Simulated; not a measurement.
# SiNH (singlet): correlated methods under varied settings, part 2 of 2

Gaussian basis; the settings change from run to run. Earlier steps stand in the parts before.

### 9 CCSD(T) on RHF/def2-SVPD

File in.yaml:

```yaml
crystal:
  periodic: [false, false, false]
  atoms:
    - {symbol: Si, position_ang: [0.000000, 0.000000, 0.023261]}
    - {symbol: N, position_ang: [0.000000, 0.000000, -1.533674]}
    - {symbol: H, position_ang: [0.000000, 0.000000, 1.510413]}
basis:
  gaussian: {orbitals: def2-SVPD}
magnetization: {spin_polarized: false}
correlation: {method: ccsd_t, electrons: valence, diis_vectors: 4}
accuracy: high
scf: {lower_state_search: off}
```

The run is started by

```sh
dft run in.yaml --threads 1 --pin off --events-out ev --progress --plain --max-ram 2393MiB
```

The program printed:

```text
Functional definition: HF
  name "HF"
  cite "Fock, Z. Phys. 61, 126 (1930) doi:10.1007/BF01340294"
  parent pbe
  exchange = exact_x
  correlation = 0
these checks for a lower state are left out or cut short: stability, starts, cluster_reference, orbital_swaps, neighbouring_geometries, increment
905 factors; integrals over basis functions are off by at most 3.6e-9 eV
mean field evaluation 1: about -9344.5678 eV, gradient 5.0e1 eV
mean field evaluation 2: about -9344.5728 eV, gradient 5.0e1 eV
mean field evaluation 4: about -9351.4211 eV, gradient 4.3e0 eV
mean field evaluation 8: about -9351.5531 eV, gradient 2.6e-1 eV
mean field -9351.55436561 eV, -343.6632842248 hartree, gradient 3.1e-8 eV, S^2 0.000000; 0 other end points of the search recorded, 0 dependent functions left out
6 core orbitals not correlated: weight in the atoms' cores, before any rotation towards them, 1.000 or more for the frozen orbitals, at most 0.000 for the correlated occupied ones
reference -9351.55436561 eV, -343.6632842248 hartree; 5, 5 occupied and 41, 41 virtual orbitals, 905 factors
second order -8.41316894 eV of doubles, -0.00000000 eV of singles
cycle   1  -7.60635335 eV  change    8.1e-1 eV  update   1.8e-1
cycle   2  -8.15621627 eV  change   -5.5e-1 eV  update   8.4e-2
cycle   3  -8.32307346 eV  change   -1.7e-1 eV  update   3.4e-2
cycle   4  -8.32798162 eV  change   -4.9e-3 eV  update   1.2e-2
cycle   5  -8.34040885 eV  change   -1.2e-2 eV  update   4.6e-3
cycle   6  -8.34284893 eV  change   -2.4e-3 eV  update   1.5e-3
cycle   7  -8.34132571 eV  change    1.5e-3 eV  update   9.0e-4
cycle   8  -8.34226639 eV  change   -9.4e-4 eV  update   5.0e-4
cycle   9  -8.34248451 eV  change   -2.2e-4 eV  update   3.1e-4
cycle  10  -8.34209573 eV  change    3.9e-4 eV  update   1.3e-4
cycle  11  -8.34235366 eV  change   -2.6e-4 eV  update   4.9e-5
cycle  12  -8.34229411 eV  change    6.0e-5 eV  update   2.5e-5
cycle  13  -8.34228440 eV  change    9.7e-6 eV  update   8.8e-6
cycle  14  -8.34229128 eV  change   -6.9e-6 eV  update   3.9e-6
cycle  15  -8.34229160 eV  change   -3.2e-7 eV  update   1.6e-6
cycle  16  -8.34229143 eV  change    1.7e-7 eV  update   5.3e-7
cycle  17  -8.34229207 eV  change   -6.4e-7 eV  update   2.1e-7
cycle  18  -8.34229189 eV  change    1.9e-7 eV  update   7.4e-8
cycle  19  -8.34229128 eV  change    6.1e-7 eV  update   1.6e-7
cycle  20  -8.34229132 eV  change   -4.1e-8 eV  update   6.7e-8
cycle  21  -8.34229122 eV  change    1.0e-7 eV  update   2.9e-8
cycle  22  -8.34229121 eV  change    8.3e-9 eV  update   1.2e-8
cycle  23  -8.34229120 eV  change    6.1e-9 eV  update   5.5e-9
cycle  24  -8.34229120 eV  change    4.0e-9 eV  update   2.0e-9
cycle  25  -8.34229120 eV  change  -5.0e-11 eV  update  6.4e-10
perturbative correction -0.56885650 eV, -0.0209050908 hartree
Total energy: -9360.46551331 eV, -343.9907628626 hartree
Checks for a lower state left out: stability, starts, cluster_reference, orbital_swaps, neighbouring_geometries, increment
```

Wall time 0.78 s (1 thread of Arm Neoverse V2, shared host).

From the report: correlation -8.9111 eV; T1 0.035; largest double amplitude 0.09.

### 10 BCCD(T)/aug-cc-pVDZ

File in.yaml:

```yaml
crystal:
  periodic: [false, false, false]
  atoms:
    - {symbol: Si, position_ang: [0.000000, 0.000000, 0.023261]}
    - {symbol: N, position_ang: [0.000000, 0.000000, -1.533674]}
    - {symbol: H, position_ang: [0.000000, 0.000000, 1.510413]}
basis:
  gaussian: {orbitals: aug-cc-pVDZ}
magnetization: {spin_polarized: false}
hamiltonian: {xc: {name: PBE}}
correlation: {method: bccd_t, electrons: outside_noble_gas}
output: {forces: true}
```

The command is unchanged.

The program printed:

```text
Functional definition: PBE
  name "PBE"
  cite "Perdew, Burke & Ernzerhof, Phys. Rev. Lett. 77, 3865 (1996) doi:10.1103/PhysRevLett.77.3865"
  parent pbe
  parameter kappa = 0.804
  parameter beta = 0.06672455060314922
  exchange = pbe_x(kappa = kappa, mu = beta*pi^2/3)
  correlation = pbe_c(beta = beta)
593 factors; integrals over basis functions are off by at most 9.3e-4 eV
mean field evaluation 1: about -9352.9926 eV, gradient 9.2e1 eV
mean field evaluation 2: about -9352.9885 eV, gradient 9.2e1 eV
mean field evaluation 4: about -9369.7287 eV, gradient 3.2e1 eV
mean field evaluation 8: about -9374.6960 eV, gradient 3.9e0 eV
mean field evaluation 16: about -9374.7358 eV, gradient 2.4e-5 eV
mean field evaluation 32: about -9329.7895 eV, gradient 3.6e1 eV
mean field -9374.73583266 eV, -344.5151874260 hartree, gradient 2.5e-6 eV, S^2 0.000000; 0 other end points of the search recorded, 0 dependent functions left out
6 core orbitals not correlated: weight in the atoms' cores, before any rotation towards them, 1.000 or more for the frozen orbitals, at most 0.000 for the correlated occupied ones
reference -9354.71099394 eV, -343.7792881765 hartree; 5, 5 occupied and 48, 48 virtual orbitals, 593 factors
second order -9.48481360 eV of doubles, -0.50487019 eV of singles
cycle   1  -7.71104603 eV  change     2.2e0 eV  update   2.5e-1
cycle   2  -8.60596334 eV  change   -8.9e-1 eV  update   2.0e-1
cycle   3  -8.80867345 eV  change   -2.0e-1 eV  update   4.2e-2
cycle   4  -8.87369234 eV  change   -6.5e-2 eV  update   1.5e-2
cycle   5  -8.88758265 eV  change   -1.4e-2 eV  update   6.5e-3
cycle   6  -8.89725141 eV  change   -9.7e-3 eV  update   2.4e-3
cycle   7  -8.89761749 eV  change   -3.7e-4 eV  update   9.2e-4
cycle   8  -8.89700910 eV  change    6.1e-4 eV  update   2.6e-4
cycle   9  -8.89725633 eV  change   -2.5e-4 eV  update   1.6e-4
cycle  10  -8.89733109 eV  change   -7.5e-5 eV  update   7.2e-5
cycle  11  -8.89722736 eV  change    1.0e-4 eV  update   3.5e-5
cycle  12  -8.89722880 eV  change   -1.4e-6 eV  update   1.6e-5
cycle  13  -8.89725248 eV  change   -2.4e-5 eV  update   3.5e-6
cycle  14  -8.89724279 eV  change    9.7e-6 eV  update   1.4e-6
perturbative correction -0.63980845 eV, -0.0235125268 hartree
WARN: the results are in doubt because among natural orbitals full CI differs from the method by -0.089 eV
the calculation of the forces begins
Total energy: -9364.24804518 eV, -344.1297683450 hartree
Atom 0 at     0.000000     0.000000     0.023261 Å, force    -0.000000     0.000000     2.591518 eV/Å
Atom 1 at     0.000000     0.000000    -1.533674 Å, force     0.000000    -0.000000    -2.781551 eV/Å
Atom 2 at     0.000000     0.000000     1.510413 Å, force     0.000000    -0.000000     0.190033 eV/Å
Dipole moment:    -0.000000    -0.000000     0.884858 e Å
In doubt: among natural orbitals full CI differs from the method by -0.089 eV
```

Wall time 3.5 s (1 thread of Arm Neoverse V2, shared host).

From the report: correlation -9.5371 eV; largest double amplitude 0.06. The program marks this result as in doubt; its last lines say why.

### 11 The runs in one table

Where basis and cores are those of an earlier FCI/6-31G run (-9359.4283 eV), and the state is the same kind, the miss against it is given. † marks a result that the program doubts.

| level | correlated | functions | energy (eV) | from FCI (meV) | time |
| --- | --- | --- | --- | --- | --- |
| MP2 on UHF/6-31G | outside noble gas | 24 | -9357.3674 | 2060.9 | 0.36 s |
| CCSD(T) on RHF/6-31G* | valence | 36 | -9363.0434 |  | 0.3 s |
| BCCD(T) on UHF/6-31G (beside a point charge) † | outside noble gas | 24 | -9359.8374 |  | 1.9 s |
| CCSD on RHF/x2c-TZVPPall † | outside noble gas | 87 | -9382.6063 |  | 1.4 s |
| BCCD(T) on RHF/6-31G | all | 24 | -9359.4911 |  | 0.24 s |
| HF/6-31G |  | 24 | -9353.8046 | 5623.7 | 0.51 s |
| CASSCF(8,6)/6-31G |  | 24 | -9355.7938 | 3634.5 | 0.6 s |
| CCSD(T) on RHF/def2-SVPD | valence | 52 | -9360.4655 |  | 0.78 s |
| BCCD(T)/aug-cc-pVDZ (on PBE orbitals) † | outside noble gas | 59 | -9364.2480 |  | 3.5 s |

### 12 Outcome

The summary covers parts 1 to 2.

| quantity | value |
| --- | --- |
| runs | 9 |
| quickest | BCCD(T) on RHF/6-31G, 0.24 s |
| slowest | BCCD(T)/aug-cc-pVDZ (on PBE orbitals) †, 3.5 s |

**Reading.** Total energies in different bases, with other cores or another treatment of relativity can't be set against each other. BCCD(T)/aug-cc-pVDZ (on PBE orbitals) † took 15 times as long as BCCD(T) on RHF/6-31G; the jobs differ in more than the method. Hartree-Fock, CASSCF and CASCI lack dynamic correlation by design.
